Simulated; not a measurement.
## Hf: computed property card

Hf:
```xyz
2
Lattice="3.1604 0.0000 0.0000 -1.5802 2.7370 0.0000 0.0000 0.0000 4.9956" Properties=species:S:1:pos:R:3 pbc="T T T"
Hf     0.0000     1.8247     1.2489
Hf     1.5802     0.9123     3.7467
```

Space group P6_3/mmc (No. 194), hcp (Mg type); conventional cell a = b = 3.160 Å, c = 4.996 Å, α = β = 90.00°, γ = 120.00°.

Method: plane-wave PAW PBEsol. The cell and atoms are relaxed at this level. Other levels are named where they apply.

### Cell and energy

```
Quantity              Result
---------------  -----------
Volume per atom     21.61 Å³
Density          13.72 g/cm³
```

### Electronic structure

```
Property                                                                    Result
------------------------------------  --------------------------------------------
Electronic character                                             metallic (no gap)
Density of states at the Fermi level  0.69 states/eV per atom (mean over ±0.08 eV)
Gap with spin–orbit coupling                                       none (metallic)
```

### Mechanics

```
Property                                                                                         Value
--------------------------------------------  --------------------------------------------------------
Bulk modulus (Birch–Murnaghan fit)                                                             114 GPa
Pressure derivative B′                                                                             3.4
Elastic constants (relaxed ions, GPa)         C11 = 181, C12 = 79.6, C13 = 72.8, C33 = 207, C44 = 49.1
Mechanical stability                                            stable (all eigenvalues of C positive)
Hill bulk and shear moduli                                                            113 and 52.5 GPa
Young's modulus                                                                                136 GPa
Poisson's ratio                                                                                   0.30
Debye temperature from the elastic constants                                                     234 K
```

### Phonons

```
Property                                       Result
-----------------------------  ----------------------
Highest zone-centre frequency                111 cm⁻¹
Zone-centre stability          no imaginary mode at Γ
```

Measured values beside these (the calculation is for a static lattice, so differences also hold thermal and zero-point effects unless the basis says static lattice):

| quantity | measured | PBEsol | basis and source |
|---|---|---|---|
| V (Å³/atom) | 22.30 | 21.61 | static lattice; 0 K; as given in K. Lejaeghere, V. Van Speybroeck, G. Van Oost et al., Critical reviews in solid state and materials sciences (2013), arXiv:1204.2733 |
| B₀ (GPa) | 110 | 114 | static lattice; 0 K; zero-point energy and finite temperature contributions removed; as given in Vázquez-Parga, Fernández-Martínez, Viñes, J. Chem. Theory Comput. (2023), doi:10.1021/acs.jctc.3c00612 |

The cell was relaxed with PBEsol under the symmetry of its start. No spin polarisation was allowed. As this level gives no gap, shear constants depend on the k-mesh and smearing (Fermi–Dirac, 0.1 eV here). As this level gives no gap, phonon frequencies hold no LO–TO term and depend on the k-mesh and smearing (Fermi–Dirac, 0.1 eV here). Axis ratios of metals converge slowly with the k-mesh, so a and c are less sure than the volume. Scalar-relativistic: spin–orbit coupling is off unless named, which matters more the heavier the elements.

Potentials: the earlier of the program's two PAW sets. The files were generated under PBE; for other functionals the program regenerates the frozen cores, and for LDA and PBEsol the local potential too.
